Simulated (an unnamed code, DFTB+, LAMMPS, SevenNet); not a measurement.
How well does each level of theory give the elastic constant C11 of 3C-SiC?

Reference value: 390 GPa (measured, temperature not stated, no zero-point or thermal correction; as tabulated in Råsander and Moram (2015), arXiv:1505.02379).

```tsv
level (code)	value (GPa)	cell (Å³/atom)
MEAM SiC.meam (LAMMPS)	402	10.36
DFTB cp2k-nonscc (DFTB+)	396	10.53
SevenNet-l3i5	296	10.50
LDA (unnamed code)	404	10.14
PBE (unnamed code)	[?]	10.50
PBEsol (unnamed code)	390	10.34
revPBE (unnamed code)	[?]	10.62
PBE-D3(BJ) (unnamed code)	393	10.28
r²SCAN (unnamed code)	414	10.33
r²SCAN+rVV10 (unnamed code)	414	10.30
HSE06 (unnamed code)	417	10.28
PBE0 (unnamed code)	418	10.27
```

**Question.** Some entries are withheld; supply them.

**Answer.** 
- PBE (unnamed code), value (GPa): 384
- revPBE (unnamed code), value (GPa): 377

Differences against the reference: MEAM SiC.meam +3.1 %, DFTB cp2k-nonscc +1.5 %, SevenNet-l3i5 -24 %, LDA +3.6 %, PBE -1.5 %, PBEsol 0.0 %, revPBE -3.3 %, PBE-D3(BJ) +0.8 %, r²SCAN +6.2 %, r²SCAN+rVV10 +6.2 %, HSE06 +6.9 %, PBE0 +7.2 %.

The reference's temperature isn't stated, so close values are not ranked against it.

The reference isn't brought to a static lattice, while the calculations are for one, so the differences are not the levels' errors alone. A static lattice is as a rule stiffer than a warm one, by over a tenth in soft solids.  DFTB cp2k-nonscc: this tight-binding set is not self-consistent in the charges. PBE-D3(BJ): the dispersion coefficients are held fixed in the derivatives. Each level is taken at its own relaxed cell. Cutoffs and k meshes differ between the levels. The unnamed code's density-functional and Hartree–Fock values are scalar-relativistic unless marked +SOC, with PAW data made under PBE.

Empirical potentials (MEAM SiC.meam) are fitted to chosen data: where that held the value shown, agreement is built in, and what lay outside the fit can be far off. SevenNet-l3i5 is a machine-learned potential trained on PBE and PBE+U data, yet its C11 lies far below PBE's here: such training doesn't ensure that a potential gives its parent level's elastic constants.

Differences are worked out from the printed values.
